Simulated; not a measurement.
# CHSi (doublet): one geometry, many settings at distance Si1–C2 = 3.680 Å

What do other methods and options give for CHSi (doublet) at this geometry, and how long do they take?

The runs use an electronic-structure code, Gaussian basis; the settings change from run to run.

24 further runs of the same task are left out: 1 for a mislabelled method, 5 for a known fault of the program, 16 that didn't finish, 2 set aside as unsound or not needed.

**1. The system**

The geometry derives from a PBE0/def2-TZVP stationary point (not a proven minimum). One bond is set to the value named and the two fragments are kept rigid.

3 atoms, charge 0, spin multiplicity 2.

Atoms are counted from 1 here; the program's logs count them from 0.

Bond lengths: C2–H3 1.079 Å.

**2. NEVPT4(SD)(3,6)/6-31G**

File in.yaml:

```yaml
crystal:
  periodic: [false, false, false]
  atoms:
    - {symbol: Si, position_ang: [0.000000, 0.000000, 2.813141]}
    - {symbol: C, position_ang: [0.000000, 0.000000, -0.866859]}
    - {symbol: H, position_ang: [0.000000, 0.000000, -1.946282]}
basis:
  gaussian: {orbitals: 6-31G}
magnetization: {spin_polarized: false, initial_magnetization: 1}
correlation: {method: fic_nevpt4_sd, electrons: outside_noble_gas, active_space: {window: {electrons: 3, orbitals: 6}, states: [{multiplicity: 2, weights: [1, 1]}]}}
accuracy: high
```

On the command line:

```sh
$ dft run in.yaml --threads 1 --pin off --events-out ev --progress --plain --max-ram 2393MiB
```

The log of the run, cut to the lines that bear on the results:

```text
Functional definition: HF
  name "HF"
  cite "Fock, Z. Phys. 61, 126 (1930) doi:10.1007/BF01340294"
  parent pbe
[...]
492 factors; integrals over basis functions are off by at most 3.1e-9 eV
[...]
mean field -8898.81167238 eV, -327.0252971287 hartree, gradient 4.0e-8 eV, S^2 0.750000; 19 other end points of the search recorded, 0 dependent functions left out
reference -8898.81167238 eV, -327.0252971287 hartree; 11, 10 occupied and 13, 14 virtual orbitals, 492 factors
state -8900.43524904 eV, -327.0849624707 hartree
state -8900.43524904 eV, -327.0849624707 hartree
state -8900.43524904 eV, -327.0849624707 hartree; corrected -8902.66070690 eV, -327.1667465385 hartree
state -8900.43524904 eV, -327.0849624707 hartree; corrected -8902.66070690 eV, -327.1667465385 hartree
state -8900.43175598 eV, -327.0848341031 hartree
state -8900.12991968 eV, -327.0737418236 hartree
state -8900.43175598 eV, -327.0848341031 hartree; corrected -8902.68955693 eV, -327.1678067574 hartree
state -8900.12991968 eV, -327.0737418236 hartree; corrected -8902.39744190 eV, -327.1570717283 hartree
state -8900.43524904 eV, -327.0849624707 hartree; corrected -8902.66070690 eV, -327.1667465385 hartree
state -8900.43524904 eV, -327.0849624707 hartree; corrected -8902.66070690 eV, -327.1667465385 hartree
[...]
Total energy: -8902.66070690 eV, -327.1667465385 hartree
```

Run time: 7.5 s. Hardware: 1 thread of Intel Xeon Platinum 8488C, shared host.

From the report: 45 determinants; active occupations (of the averaged states) 1.00, 1.00, 0.50, 0.50, 0.00, 0.00.

**3. CASSCF(3,3)/6-31G**

File in.yaml:

```yaml
crystal:
  periodic: [false, false, false]
  atoms:
    - {symbol: Si, position_ang: [0.000000, 0.000000, 2.813141]}
    - {symbol: C, position_ang: [0.000000, 0.000000, -0.866859]}
    - {symbol: H, position_ang: [0.000000, 0.000000, -1.946282]}
basis:
  gaussian: {orbitals: 6-31G}
magnetization: {spin_polarized: false, initial_magnetization: 1}
correlation: {active_space: {window: {electrons: 3, orbitals: 3}}}
```

Same command.

The log of the run, cut to the lines that bear on the results:

```text
Functional definition: HF
  name "HF"
  cite "Fock, Z. Phys. 61, 126 (1930) doi:10.1007/BF01340294"
  parent pbe
[...]
299 factors; integrals over basis functions are off by at most 3.1e-4 eV
[...]
mean field -8898.81166604 eV, -327.0252968957 hartree, gradient 3.2e-6 eV, S^2 0.750000; 19 other end points of the search recorded, 0 dependent functions left out
reference -8898.81166604 eV, -327.0252968957 hartree; 11, 10 occupied and 13, 14 virtual orbitals, 299 factors
state -8900.39906111 eV, -327.0836325885 hartree
Total energy: -8900.39906111 eV, -327.0836325885 hartree
```

Run time: 0.96 s. Hardware: 1 thread of Intel Xeon Platinum 8488C, shared host.

From the report: 9 determinants; active occupations 1.06, 1.00, 0.94.

**4. CCSDT on UHF/STO-3G**

File in.yaml:

```yaml
crystal:
  periodic: [false, false, false]
  atoms:
    - {symbol: Si, position_ang: [0.000000, 0.000000, 2.813141]}
    - {symbol: C, position_ang: [0.000000, 0.000000, -0.866859]}
    - {symbol: H, position_ang: [0.000000, 0.000000, -1.946282]}
basis:
  gaussian: {orbitals: STO-3G}
magnetization: {spin_polarized: true, initial_magnetization: 1}
correlation: {method: ccsdt, electrons: all}
accuracy: high
```

The command is unchanged.

The log of the run, cut to the lines that bear on the results:

```text
Functional definition: HF
  name "HF"
  cite "Fock, Z. Phys. 61, 126 (1930) doi:10.1007/BF01340294"
  parent pbe
[...]
221 factors; integrals over basis functions are off by at most 1.1e-8 eV
[...]
mean field -8796.34176185 eV, -323.2595973733 hartree, gradient 1.4e-8 eV, S^2 2.743388; 28 other end points of the search recorded, 0 dependent functions left out
determinant -8796.34176185 eV, -323.2595973733 hartree, with singles and doubles -8797.27550063 eV, -323.2939116407 hartree
determinant -8796.29798412 eV, -323.2579885714 hartree, with singles and doubles -8797.22744458 eV, -323.2921456135 hartree
determinant -8795.79458307 eV, -323.2394889241 hartree, with singles and doubles -8797.15545850 eV, -323.2895001738 hartree
determinant -8795.72613211 eV, -323.2369733977 hartree, with singles and doubles -8797.08667207 eV, -323.2869723189 hartree
[...]
determinant -8794.93738171 eV, -323.2079873553 hartree, with singles and doubles -8797.14971433 eV, -323.2892890795 hartree
determinant -8794.85175428 eV, -323.2048406053 hartree, with singles and doubles -8797.07249960 eV, -323.2864514904 hartree
determinant -8794.84811376 eV, -323.2047068187 hartree, with singles and doubles -8797.07269751 eV, -323.2864587633 hartree
determinant -8794.84676374 eV, -323.2046572061 hartree, with singles and doubles -8797.06776623 eV, -323.2862775424 hartree
determinant -8794.84237596 eV, -323.2044959584 hartree, with singles and doubles -8797.06793334 eV, -323.2862836834 hartree
reference -8796.34176185 eV, -323.2595973733 hartree; 11, 10 occupied and 4, 5 virtual orbitals, 221 factors
second order -0.55278012 eV of doubles, -0.00000000 eV of singles
cycle   1  -0.76533295 eV  change   -2.1e-1 eV  update   4.4e-2
[...]
the amplitudes didn't converge, or were refused; trying again from the screening CCSD amplitudes
[...]
cycle 152  -0.94799964 eV  change  -3.2e-10 eV  update   1.5e-9
Total energy: -8797.28976149 eV, -323.2944357177 hartree
```

It took 20 s on 1 thread of Intel Xeon Platinum 8488C, shared host.

From the report: ⟨S²⟩ of the determinant 2.743 (pure doublet: 0.75); correlation -0.9480 eV; T1 0.008; largest double amplitude 0.26. The determinant is far from a pure spin state, so its energy mixes those of several spin states (harmless only where they are near-degenerate, as at dissociation).

**5. CCSD(T) on ROHF/6-31G**

File in.yaml:

```yaml
crystal:
  periodic: [false, false, false]
  atoms:
    - {symbol: Si, position_ang: [0.000000, 0.000000, 2.813141]}
    - {symbol: C, position_ang: [0.000000, 0.000000, -0.866859]}
    - {symbol: H, position_ang: [0.000000, 0.000000, -1.946282]}
basis:
  gaussian: {orbitals: 6-31G}
magnetization: {spin_polarized: false, initial_magnetization: 1}
hamiltonian: {pseudopotentials: {relativity: none}}
correlation: {method: ccsd_t, electrons: outside_noble_gas}
accuracy: high
```

Same command.

The log of the run, cut to the lines that bear on the results:

```text
Functional definition: HF
  name "HF"
  cite "Fock, Z. Phys. 61, 126 (1930) doi:10.1007/BF01340294"
  parent pbe
[...]
492 factors; integrals over basis functions are off by at most 3.1e-9 eV
[...]
mean field -8898.81167238 eV, -327.0252971287 hartree, gradient 5.1e-8 eV, S^2 0.750000; 21 other end points of the search recorded, 0 dependent functions left out
[...]
determinant -8898.81167238 eV, -327.0252971287 hartree, with singles and doubles -8901.65550259 eV, -327.1298059614 hartree
determinant -8898.77261706 eV, -327.0238618723 hartree, with singles and doubles -8901.61767260 eV, -327.1284157349 hartree
determinant -8898.28544498 eV, -327.0059586286 hartree, with singles and doubles -8901.19852866 eV, -327.1130124792 hartree
determinant -8896.44590311 eV, -326.9383567116 hartree, with singles and doubles -8901.58386314 eV, -327.1271732601 hartree
[...]
determinant -8896.44590311 eV, -326.9383567116 hartree, with singles and doubles -8902.78509305 eV, -327.1713176452 hartree
determinant -8890.98213029 eV, -326.7375667642 hartree, with singles and doubles -8902.61154532 eV, -327.1649398836 hartree
[...]
unrestricted determinant -8900.88497965 eV, -327.1014897655 hartree, S^2 2.7148
6 core orbitals not correlated: weight in the atoms' cores, before any rotation towards them, 1.000 or more for the frozen orbitals, at most 0.000 for the correlated occupied ones
reference -8896.44590311 eV, -326.9383567116 hartree; 5, 4 occupied and 13, 14 virtual orbitals, 492 factors
second order -4.32032093 eV of doubles, -0.00869284 eV of singles
cycle   1  -3.68231224 eV  change    -1.1e0 eV  update   1.5e-1
[...]
cycle  95  -6.33917733 eV  change  -2.7e-10 eV  update  2.2e-10
perturbative correction -0.06168857 eV, -0.0022670130 hartree
WARN: these amplitudes may be one of several solutions (largest doubles amplitude 0.11, level shift 7.10 eV)
Total energy: -8902.84676901 eV, -327.1735841948 hartree
```

Run time: 7.5 s. Hardware: 1 thread of Intel Xeon Platinum 8488C, shared host.

From the report: correlation -6.4009 eV; T1 0.326; largest double amplitude 0.11. The report flags that the cluster equations may have other roots.

**6. CASCI(3,9)/6-31G**

Edit in.yaml of step 5 so:

```diff
@@ -9,4 +9,2 @@
 magnetization: {spin_polarized: false, initial_magnetization: 1}
-hamiltonian: {pseudopotentials: {relativity: none}}
-correlation: {method: ccsd_t, electrons: outside_noble_gas}
-accuracy: high
+correlation: {active_space: {window: {electrons: 3, orbitals: 9}, fixed_orbitals: true}}
```

Launched as before.

The log of the run, cut to the lines that bear on the results:

```text
Functional definition: HF
  name "HF"
  cite "Fock, Z. Phys. 61, 126 (1930) doi:10.1007/BF01340294"
  parent pbe
[...]
299 factors; integrals over basis functions are off by at most 3.1e-4 eV
[...]
mean field -8898.81166604 eV, -327.0252968957 hartree, gradient 3.2e-6 eV, S^2 0.750000; 19 other end points of the search recorded, 0 dependent functions left out
reference -8898.81166604 eV, -327.0252968957 hartree; 11, 10 occupied and 13, 14 virtual orbitals, 299 factors
state -8900.43082262 eV, -327.0847998025 hartree
Total energy: -8900.43082262 eV, -327.0847998025 hartree
```

Wall time 0.72 s (1 thread of Intel Xeon Platinum 8488C, shared host).

From the report: 81 determinants; active occupations 1.06, 1.00, 0.94, 0.00, 0.00, 0.00, 0.00, 0.00, 0.00.

**7. All runs side by side**

Where basis and cores are those of an earlier FCI/6-31G run (-8902.8610 eV), and the state is the same kind, the miss against it is given. † marks a result that the program doubts.

```tsv
level	correlated	functions	energy (eV)	from FCI (meV)	time
NEVPT4(SD)(3,6)/6-31G (mean of several states)	outside noble gas	24	-8902.6607		7.5 s
CASSCF(3,3)/6-31G		24	-8900.3991	2461.9	0.96 s
CCSDT on UHF/STO-3G	all	15	-8797.2898		20 s
CCSD(T) on ROHF/6-31G †	outside noble gas	24	-8902.8468		7.5 s
CASCI(3,9)/6-31G		24	-8900.4308	2430.1	0.72 s
```

**8. Results**

```
quantity                      value
    runs                          5
quickest   CASCI(3,9)/6-31G, 0.72 s
 slowest  CCSDT on UHF/STO-3G, 20 s
```

In words: Total energies in different bases, with other cores or another treatment of relativity can't be set against each other. CCSDT on UHF/STO-3G took 27 times as long as CASCI(3,9)/6-31G; the jobs differ in more than the method. Hartree-Fock, CASSCF and CASCI lack dynamic correlation by design.
